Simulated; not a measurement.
# Ionisation of B²⁺: one atom, several choices of exchange strength α

How much does the choice of exchange strength α matter for taking an electron from B²⁺? Both B²⁺ ([He] 2s1) and B³⁺ ([He]) are run for each choice.

Program: a radial shooting solver on a logarithmic mesh, Libxc functionals. Level of theory: non-relativistic Kohn-Sham, spin-polarised, spherical densities, point nucleus; open shells are filled with parallel spins first. These are calculated values, not measurements, unless marked.

## 1. Starting point

```
element       : boron (Z = 5)
charge        : +2
electrons     : 3
configuration : [He] 2s1
ion           : B³⁺, [He]
choices       : α = 0.667; α = 0.685; α = 0.849; α = 0.96; α = 0.99
```

Outer shells as boxes (Hund's rule):

B²⁺
```
[He] core
2s [↑ ]
```

B³⁺
```
1s [↑↓]
```

## 2. α = 0.667: B²⁺

Input:

```text
Z 5
configuration [He] 2s1
relativity non-relativistic
functional xalpha 0.667
spin polarised
nucleus point
```

## 3. α = 0.667: B³⁺

Input:

```text
Z 5
configuration [He]
relativity non-relativistic
functional xalpha 0.667
spin polarised
nucleus point
```

## 4. α = 0.685: B²⁺

Input:

```text
Z 5
configuration [He] 2s1
relativity non-relativistic
functional xalpha 0.685
spin polarised
nucleus point
```

## 5. α = 0.685: B³⁺

Input:

```text
Z 5
configuration [He]
relativity non-relativistic
functional xalpha 0.685
spin polarised
nucleus point
```

## 6. α = 0.849: B²⁺

Input:

```text
Z 5
configuration [He] 2s1
relativity non-relativistic
functional xalpha 0.849
spin polarised
nucleus point
```

## 7. α = 0.849: B³⁺

Input:

```text
Z 5
configuration [He]
relativity non-relativistic
functional xalpha 0.849
spin polarised
nucleus point
```

## 8. α = 0.96: B²⁺

Input:

```text
Z 5
configuration [He] 2s1
relativity non-relativistic
functional xalpha 0.96
spin polarised
nucleus point
```

## 9. α = 0.96: B³⁺

Input:

```text
Z 5
configuration [He]
relativity non-relativistic
functional xalpha 0.96
spin polarised
nucleus point
```

## 10. α = 0.99: B²⁺

Input:

```text
Z 5
configuration [He] 2s1
relativity non-relativistic
functional xalpha 0.99
spin polarised
nucleus point
```

## 11. α = 0.99: B³⁺

Input:

```text
Z 5
configuration [He]
relativity non-relativistic
functional xalpha 0.99
spin polarised
nucleus point
```

Q: Predict the outcome of this session. Wanted: for each run, exchange strength α; E(B²⁺); Δ-SCF; −ε(HOMO); <r> HOMO; error.

**Answer**, as computed:

```
exchange strength α  E(B²⁺) (hartree)  Δ-SCF (eV)  −ε(HOMO) (eV)  <r> HOMO (bohr)  error (eV)
          α = 0.667         -22.94740      37.172         31.617            1.640       -0.76
          α = 0.685         -23.02215      37.394         31.875            1.635       -0.54
          α = 0.849         -23.70967      39.453         34.266            1.588       +1.52
           α = 0.96         -24.18168      40.880         35.934            1.559       +2.95
           α = 0.99         -24.31017      41.270         36.391            1.551       +3.34
```

In words: The NIST Atomic Spectra Database lists 37.931 eV (measured). Nearest is α = 0.685 (-0.54 eV off), farthest α = 0.99 (+3.34 eV). The ionisation energies span 4.10 eV, the total energies of B²⁺ 37.1 eV: most of the change in the total cancels in the difference. α = 2/3 is LDA exchange; there is no correlation term. The tabulated value is met near α = 0.73.

**Sources of the measured values.**

NIST Atomic Spectra Database reports: ionisation energy of B²⁺ 37.9306 eV.

Run times: 10 timed runs behind this took 0.02 to 0.03 s of wall time each (median 0.03 s), on one thread (processor not recorded).
